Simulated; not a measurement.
# AlBH2 (singlet): the correlation ladder at scale of all distances = 1.000, cc-pVDZ

How much of the correlation energy of AlBH2 (singlet) does each wave-function method recover here?

Program: an electronic-structure code, Gaussian basis. Level of theory: cc-pVDZ, core rule «outside noble gas», up to 6 orbitals frozen. These are calculated values, not measurements.

To be run: UHF; CCSD(T) on RHF; CCSD(T) on UHF; BCCD(T) on RHF; CISD; CCSDT(Q) on RHF; CCSDT(Q) on UHF; CASSCF and MRCISD+Q, 2 electrons in 2 orbitals; CASSCF and NEVPT2, 2 electrons in 2 orbitals; CASSCF and MRCISD+Q, 8 electrons in 10 orbitals; CASSCF and MRCISD+Q(relaxed), 8 electrons in 10 orbitals; CASSCF and NEVPT2, 8 electrons in 10 orbitals.

13 further runs of the same task are left out: 1 for a mislabelled method, 10 that didn't finish, 2 set aside as unsound or not needed.

## Step 1: What is computed

The geometry derives from a PBE0/def2-TZVP stationary point (not a proven minimum). All distances are scaled together.

4 atoms, charge 0, spin multiplicity 1.

Atoms are counted from 1 here; the program's logs count them from 0.

Bond lengths: B1–Al2 2.240 Å, B1–H3 1.206 Å, B1–H4 1.206 Å. Angles: Al2–B1–H3 123.6°, Al2–B1–H4 123.6°, H3–B1–H4 112.9°.

In the tables R marks a restricted determinant and U an unrestricted one; 'valence' is the active space of 8 electrons in 10 orbitals; 'pair' is the active space of 2 electrons in 2 orbitals; energies count from the table's Hartree-Fock row.

## Step 2: UHF

The input, in.yaml:

```yaml
crystal:
  periodic: [false, false, false]
  atoms:
    - {symbol: B, position_ang: [0.000000, 0.000000, 1.484785]}
    - {symbol: Al, position_ang: [0.000000, 0.000000, -0.755666]}
    - {symbol: H, position_ang: [0.000000, 1.004980, 2.151421]}
    - {symbol: H, position_ang: [0.000000, -1.004980, 2.151421]}
basis:
  gaussian: {orbitals: cc-pVDZ}
magnetization: {spin_polarized: true, initial_magnetization: 0}
hamiltonian: {xc: hf}
output: {orbitals: {seedname: orbitals}}
```

The run is started by

```console
> dft run in.yaml --threads 1 --pin off --events-out ev --progress --plain --max-ram 2393MiB
```

What it wrote:

```text
Functional definition: HF
  name "HF"
  cite "Fock, Z. Phys. 61, 126 (1930) doi:10.1007/BF01340294"
  parent pbe
  exchange = exact_x
  correlation = 0
401 factors; integrals over basis functions are off by at most 9.1e-4 eV
mean field evaluation 1: about -7283.2270 eV, gradient 7.6e0 eV
mean field evaluation 2: about -7283.2424 eV, gradient 7.6e0 eV
mean field evaluation 4: about -7283.9741 eV, gradient 5.7e-1 eV
mean field evaluation 8: about -7283.9806 eV, gradient 7.5e-4 eV
mean field evaluation 16: about -7284.0016 eV, gradient 3.1e-1 eV
mean field evaluation 32: about -7282.7549 eV, gradient 5.3e0 eV
mean field evaluation 64: about -7284.0935 eV, gradient 3.6e-1 eV
mean field evaluation 96: about -7283.4416 eV, gradient 4.9e-1 eV
mean field evaluation 128: about -7284.1296 eV, gradient 5.9e-1 eV
mean field evaluation 160: about -7283.8757 eV, gradient 2.3e0 eV
mean field -7284.16350070 eV, -267.6880712674 hartree, gradient 2.1e-5 eV, S^2 0.653494; 9 other end points of the search recorded, 0 dependent functions left out
reference -7284.16350070 eV, -267.6880712674 hartree; 10, 10 occupied and 32, 32 virtual orbitals, 401 factors
Total energy: -7284.16350070 eV, -267.6880712674 hartree
```

Wall time 0.96 s (1 thread of Arm Neoverse V2, shared host).

From the report: ⟨S²⟩ of the determinant 0.653 (pure singlet: 0.00). The determinant is far from a pure spin state, so its energy mixes those of several spin states (harmless only where they are near-degenerate, as at dissociation).

The unrestricted solution breaks the spin symmetry, so the restricted determinant is unstable here.

## Step 3: CCSD(T) on RHF

in.yaml: that of step 2 with these lines changed.

```diff
@@ -9,4 +9,3 @@
   gaussian: {orbitals: cc-pVDZ}
-magnetization: {spin_polarized: true, initial_magnetization: 0}
-hamiltonian: {xc: hf}
-output: {orbitals: {seedname: orbitals}}
+magnetization: {spin_polarized: false}
+correlation: {method: ccsd_t, electrons: outside_noble_gas}
```

The command is unchanged.

What it wrote:

```text
Functional definition: HF
  name "HF"
  cite "Fock, Z. Phys. 61, 126 (1930) doi:10.1007/BF01340294"
  parent pbe
  exchange = exact_x
  correlation = 0
401 factors; integrals over basis functions are off by at most 9.1e-4 eV
mean field evaluation 1: about -7283.2432 eV, gradient 1.1e1 eV
mean field evaluation 2: about -7283.2434 eV, gradient 1.1e1 eV
mean field evaluation 4: about -7283.9749 eV, gradient 8.2e-1 eV
mean field evaluation 8: about -7283.9806 eV, gradient 3.4e-4 eV
mean field evaluation 16: about -7272.1654 eV, gradient 1.8e1 eV
mean field evaluation 32: about -7275.5045 eV, gradient 5.4e0 eV
mean field evaluation 64: about -7280.4270 eV, gradient 2.5e-4 eV
mean field -7283.98062146 eV, -267.6813505794 hartree, gradient 1.0e-6 eV, S^2 0.000000; 4 other end points of the search recorded, 0 dependent functions left out; unrestricted orbitals would lower it
determinant -7283.98062146 eV, -267.6813505794 hartree, with singles and doubles -7288.41456311 eV, -267.8442949296 hartree
determinant -7280.42699144 eV, -267.5507570848 hartree, with singles and doubles -7285.53188611 eV, -267.7383585038 hartree
6 core orbitals not correlated: weight in the atoms' cores, before any rotation towards them, 1.000 or more for the frozen orbitals, at most 0.000 for the correlated occupied ones
reference -7283.98062146 eV, -267.6813505794 hartree; 4, 4 occupied and 32, 32 virtual orbitals, 401 factors
second order -3.40455120 eV of doubles, -0.00000000 eV of singles
cycle   1  -4.43398602 eV  change   -4.4e-5 eV  update   1.2e-3
cycle   2  -4.43405668 eV  change   -7.1e-5 eV  update   8.6e-4
cycle   3  -4.43406194 eV  change   -5.3e-6 eV  update   4.3e-4
cycle   4  -4.43408104 eV  change   -1.9e-5 eV  update   1.6e-4
cycle   5  -4.43423971 eV  change   -1.6e-4 eV  update   3.7e-5
cycle   6  -4.43428470 eV  change   -4.5e-5 eV  update   8.2e-6
cycle   7  -4.43429009 eV  change   -5.4e-6 eV  update   2.5e-6
perturbative correction -0.09918748 eV, -0.0036450726 hartree
Total energy: -7288.51409903 eV, -267.8479528070 hartree
```

Run time: 0.6 s. Hardware: 1 thread of Arm Neoverse V2, shared host.

From the report: correlation -4.5335 eV; T1 0.012; largest double amplitude 0.09.

## Step 4: CCSD(T) on UHF

in.yaml: that of step 3 with these lines changed.

```diff
@@ -9,3 +9,3 @@
   gaussian: {orbitals: cc-pVDZ}
-magnetization: {spin_polarized: false}
+magnetization: {spin_polarized: true, initial_magnetization: 0}
 correlation: {method: ccsd_t, electrons: outside_noble_gas}
```

Launched as before.

What it wrote:

```text
Functional definition: HF
  name "HF"
  cite "Fock, Z. Phys. 61, 126 (1930) doi:10.1007/BF01340294"
  parent pbe
  exchange = exact_x
  correlation = 0
401 factors; integrals over basis functions are off by at most 9.1e-4 eV
mean field evaluation 1: about -7283.2270 eV, gradient 7.6e0 eV
mean field evaluation 2: about -7283.2424 eV, gradient 7.6e0 eV
mean field evaluation 4: about -7283.9741 eV, gradient 5.7e-1 eV
mean field evaluation 8: about -7283.9806 eV, gradient 7.5e-4 eV
mean field evaluation 16: about -7284.0016 eV, gradient 3.1e-1 eV
mean field evaluation 32: about -7284.1518 eV, gradient 4.4e-1 eV
mean field evaluation 64: about -7283.9806 eV, gradient 6.9e-6 eV
mean field evaluation 96: about -7284.1602 eV, gradient 1.8e-1 eV
mean field evaluation 128: about -7283.4059 eV, gradient 4.9e-1 eV
mean field evaluation 160: about -7284.1635 eV, gradient 1.7e-4 eV
mean field evaluation 192: about -7284.1634 eV, gradient 2.5e-2 eV
mean field evaluation 224: about -7284.1469 eV, gradient 3.8e-1 eV
mean field evaluation 256: about -7280.4221 eV, gradient 2.3e-1 eV
mean field evaluation 288: about -7282.4681 eV, gradient 5.1e-3 eV
mean field evaluation 320: about -7280.8471 eV, gradient 1.8e0 eV
mean field evaluation 352: about -7283.4123 eV, gradient 2.9e-3 eV
mean field evaluation 384: about -7281.9383 eV, gradient 8.4e0 eV
mean field evaluation 416: about -7283.0728 eV, gradient 3.7e0 eV
mean field evaluation 448: about -7282.4468 eV, gradient 8.5e-1 eV
mean field evaluation 480: about -7280.3173 eV, gradient 3.9e-2 eV
mean field -7284.16350070 eV, -267.6880712674 hartree, gradient 5.5e-6 eV, S^2 0.653493; 19 other end points of the search recorded, 0 dependent functions left out
determinant -7284.16350070 eV, -267.6880712674 hartree, with singles and doubles -7288.33010755 eV, -267.8411912450 hartree
determinant -7283.41233129 eV, -267.6604663006 hartree, with singles and doubles -7287.54553303 eV, -267.8123586629 hartree
determinant -7282.46810244 eV, -267.6257665304 hartree, with singles and doubles -7286.47097140 eV, -267.7728692516 hartree
determinant -7281.34539469 eV, -267.5845077817 hartree, with singles and doubles -7285.20309940 eV, -267.7262758149 hartree
determinant -7281.28824185 eV, -267.5824074534 hartree, with singles and doubles -7285.33595071 eV, -267.7311580105 hartree
determinant -7283.98062146 eV, -267.6813505794 hartree, with singles and doubles -7288.41462397 eV, -267.8442971660 hartree
6 core orbitals not correlated: weight in the atoms' cores, before any rotation towards them, 1.000 or more for the frozen orbitals, at most 0.000 for the correlated occupied ones
reference -7284.16350070 eV, -267.6880712674 hartree; 4, 4 occupied and 32, 32 virtual orbitals, 401 factors
second order -3.09601461 eV of doubles, -0.00000000 eV of singles
cycle   1  -4.17093590 eV  change   -4.3e-3 eV  update   1.3e-2
cycle   2  -4.17785915 eV  change   -6.9e-3 eV  update   1.1e-2
cycle   3  -4.19002295 eV  change   -1.2e-2 eV  update   1.0e-2
cycle   4  -4.20324773 eV  change   -1.3e-2 eV  update   7.6e-3
cycle   5  -4.22178973 eV  change   -1.9e-2 eV  update   5.0e-3
cycle   6  -4.23308385 eV  change   -1.1e-2 eV  update   2.4e-3
cycle   7  -4.23536080 eV  change   -2.3e-3 eV  update   1.0e-3
cycle   8  -4.23417644 eV  change    1.2e-3 eV  update   4.9e-4
cycle   9  -4.23408230 eV  change    9.4e-5 eV  update   2.0e-4
cycle  10  -4.23421629 eV  change   -1.3e-4 eV  update   8.8e-5
cycle  11  -4.23425673 eV  change   -4.0e-5 eV  update   3.6e-5
cycle  12  -4.23431826 eV  change   -6.2e-5 eV  update   1.7e-5
cycle  13  -4.23431553 eV  change    2.7e-6 eV  update   5.2e-6
perturbative correction -0.10312035 eV, -0.0037896028 hartree
Total energy: -7288.50093658 eV, -267.8474690960 hartree
```

Wall time 3.3 s (1 thread of Arm Neoverse V2, shared host).

From the report: ⟨S²⟩ of the determinant 0.653 (pure singlet: 0.00); correlation -4.3374 eV; T1 0.118; largest double amplitude 0.10. The determinant is far from a pure spin state, so its energy mixes those of several spin states (harmless only where they are near-degenerate, as at dissociation).

## Step 5: BCCD(T) on RHF

in.yaml: that of step 4 with these lines changed.

```diff
@@ -9,3 +9,3 @@
   gaussian: {orbitals: cc-pVDZ}
-magnetization: {spin_polarized: true, initial_magnetization: 0}
-correlation: {method: ccsd_t, electrons: outside_noble_gas}
+magnetization: {spin_polarized: false}
+correlation: {method: bccd_t, electrons: outside_noble_gas}
```

Same command.

What it wrote:

```text
Functional definition: HF
  name "HF"
  cite "Fock, Z. Phys. 61, 126 (1930) doi:10.1007/BF01340294"
  parent pbe
  exchange = exact_x
  correlation = 0
401 factors; integrals over basis functions are off by at most 9.1e-4 eV
mean field evaluation 1: about -7283.2432 eV, gradient 1.1e1 eV
mean field evaluation 2: about -7283.2434 eV, gradient 1.1e1 eV
mean field evaluation 4: about -7283.9749 eV, gradient 8.2e-1 eV
mean field evaluation 8: about -7283.9806 eV, gradient 3.4e-4 eV
mean field evaluation 16: about -7272.1654 eV, gradient 1.8e1 eV
mean field evaluation 32: about -7275.5045 eV, gradient 5.4e0 eV
mean field evaluation 64: about -7280.4270 eV, gradient 2.5e-4 eV
mean field -7283.98062146 eV, -267.6813505794 hartree, gradient 1.0e-6 eV, S^2 0.000000; 4 other end points of the search recorded, 0 dependent functions left out; unrestricted orbitals would lower it
determinant -7283.98062146 eV, -267.6813505794 hartree, with singles and doubles -7288.41456311 eV, -267.8442949296 hartree
determinant -7280.42699144 eV, -267.5507570848 hartree, with singles and doubles -7285.53188611 eV, -267.7383585038 hartree
6 core orbitals not correlated: weight in the atoms' cores, before any rotation towards them, 1.000 or more for the frozen orbitals, at most 0.000 for the correlated occupied ones
reference -7283.98062146 eV, -267.6813505794 hartree; 4, 4 occupied and 32, 32 virtual orbitals, 401 factors
second order -3.40455120 eV of doubles, -0.00000000 eV of singles
cycle   1  -4.43245700 eV  change    1.5e-3 eV  update   2.8e-3
cycle   2  -4.43165248 eV  change    8.0e-4 eV  update   1.0e-3
cycle   3  -4.43142598 eV  change    2.3e-4 eV  update   7.2e-4
cycle   4  -4.43162345 eV  change   -2.0e-4 eV  update   3.8e-4
cycle   5  -4.43177736 eV  change   -1.5e-4 eV  update   1.2e-4
cycle   6  -4.43183340 eV  change   -5.6e-5 eV  update   4.0e-5
cycle   7  -4.43186112 eV  change   -2.8e-5 eV  update   1.3e-5
cycle   8  -4.43186833 eV  change   -7.2e-6 eV  update   3.9e-6
perturbative correction -0.10179769 eV, -0.0037409962 hartree
Total energy: -7288.51428749 eV, -267.8479597328 hartree
```

Wall time 0.66 s (1 thread of Arm Neoverse V2, shared host).

From the report: correlation -4.5337 eV; largest double amplitude 0.09.

## Step 6: CISD

in.yaml: that of step 5 with these lines changed.

```diff
@@ -9,3 +9,2 @@
   gaussian: {orbitals: cc-pVDZ}
-magnetization: {spin_polarized: false}
-correlation: {method: bccd_t, electrons: outside_noble_gas}
+correlation: {active_space: {ras: {orbitals: [4, 0, 32], electrons: 8, max_holes: 2, max_particles: 2}, fixed_orbitals: true}}
```

Launched as before.

What it wrote:

```text
Functional definition: HF
  name "HF"
  cite "Fock, Z. Phys. 61, 126 (1930) doi:10.1007/BF01340294"
  parent pbe
  exchange = exact_x
  correlation = 0
401 factors; integrals over basis functions are off by at most 9.1e-4 eV
mean field evaluation 1: about -7283.2432 eV, gradient 1.1e1 eV
mean field evaluation 2: about -7283.2434 eV, gradient 1.1e1 eV
mean field evaluation 4: about -7283.9749 eV, gradient 8.2e-1 eV
mean field evaluation 8: about -7283.9806 eV, gradient 3.4e-4 eV
mean field evaluation 16: about -7280.4288 eV, gradient 1.5e-2 eV
mean field evaluation 32: about -7280.4270 eV, gradient 2.6e-2 eV
mean field -7283.98062146 eV, -267.6813505794 hartree, gradient 1.0e-6 eV, S^2 0.000000; 4 other end points of the search recorded, 0 dependent functions left out
reference -7283.98062146 eV, -267.6813505794 hartree; 10, 10 occupied and 32, 32 virtual orbitals, 401 factors
state -7288.07916577 eV, -267.8319693045 hartree
Total energy: -7288.07916577 eV, -267.8319693045 hartree
```

Wall time 0.9 s (1 thread of Arm Neoverse V2, shared host).

From the report: 6,489 determinants.

## Step 7: CCSDT(Q) on RHF

in.yaml: that of step 6 with these lines changed.

```diff
@@ -9,2 +9,3 @@
   gaussian: {orbitals: cc-pVDZ}
-correlation: {active_space: {ras: {orbitals: [4, 0, 32], electrons: 8, max_holes: 2, max_particles: 2}, fixed_orbitals: true}}
+magnetization: {spin_polarized: false}
+correlation: {method: ccsdt_q, electrons: outside_noble_gas}
```

Same command.

What it wrote:

```text
Functional definition: HF
  name "HF"
  cite "Fock, Z. Phys. 61, 126 (1930) doi:10.1007/BF01340294"
  parent pbe
  exchange = exact_x
  correlation = 0
776 factors; integrals over basis functions are off by at most 2.1e-7 eV
mean field evaluation 1: about -7283.2431 eV, gradient 1.1e1 eV
mean field evaluation 2: about -7283.2433 eV, gradient 1.1e1 eV
mean field evaluation 4: about -7283.9749 eV, gradient 8.2e-1 eV
mean field evaluation 8: about -7283.9806 eV, gradient 3.8e-4 eV
mean field evaluation 16: about -7272.1658 eV, gradient 1.8e1 eV
mean field evaluation 32: about -7275.5047 eV, gradient 5.4e0 eV
mean field evaluation 64: about -7280.4270 eV, gradient 2.6e-4 eV
mean field -7283.98062805 eV, -267.6813508215 hartree, gradient 1.4e-6 eV, S^2 0.000000; 4 other end points of the search recorded, 0 dependent functions left out; unrestricted orbitals would lower it
determinant -7283.98062805 eV, -267.6813508215 hartree, with singles and doubles -7288.41457356 eV, -267.8442953136 hartree
determinant -7280.42700113 eV, -267.5507574409 hartree, with singles and doubles -7285.53189162 eV, -267.7383587063 hartree
6 core orbitals not correlated: weight in the atoms' cores, before any rotation towards them, 1.000 or more for the frozen orbitals, at most 0.000 for the correlated occupied ones
reference -7283.98062805 eV, -267.6813508215 hartree; 4, 4 occupied and 32, 32 virtual orbitals, 776 factors
second order -3.40458618 eV of doubles, -0.00000000 eV of singles
cycle   1  -4.11071387 eV  change   -7.1e-1 eV  update   8.3e-2
cycle   2  -4.53549005 eV  change   -4.2e-1 eV  update   3.9e-2
cycle   3  -4.55430924 eV  change   -1.9e-2 eV  update   1.2e-2
cycle   4  -4.55497737 eV  change   -6.7e-4 eV  update   6.7e-3
cycle   5  -4.55547954 eV  change   -5.0e-4 eV  update   3.9e-3
cycle   6  -4.55508595 eV  change    3.9e-4 eV  update   2.9e-3
cycle   7  -4.55613106 eV  change   -1.0e-3 eV  update   1.6e-3
cycle   8  -4.55756292 eV  change   -1.4e-3 eV  update   8.0e-4
cycle   9  -4.55768857 eV  change   -1.3e-4 eV  update   3.7e-4
cycle  10  -4.55738563 eV  change    3.0e-4 eV  update   1.9e-4
cycle  11  -4.55738808 eV  change   -2.4e-6 eV  update   8.7e-5
cycle  12  -4.55741798 eV  change   -3.0e-5 eV  update   4.0e-5
cycle  13  -4.55747064 eV  change   -5.3e-5 eV  update   1.8e-5
cycle  14  -4.55748276 eV  change   -1.2e-5 eV  update   7.9e-6
cycle  15  -4.55748028 eV  change    2.5e-6 eV  update   3.9e-6
cycle  16  -4.55747675 eV  change    3.5e-6 eV  update   2.0e-6
cycle  17  -4.55747514 eV  change    1.6e-6 eV  update   1.0e-6
cycle  18  -4.55747462 eV  change    5.2e-7 eV  update   6.0e-7
perturbative correction -0.00528310 eV, -0.0001941502 hartree
Total energy: -7288.54338577 eV, -267.8490290748 hartree
```

Wall time 2.6 s (1 thread of Arm Neoverse V2, shared host).

From the report: correlation -4.5628 eV; T1 0.013; largest double amplitude 0.11.

(Part 1 of 2 ends here.)
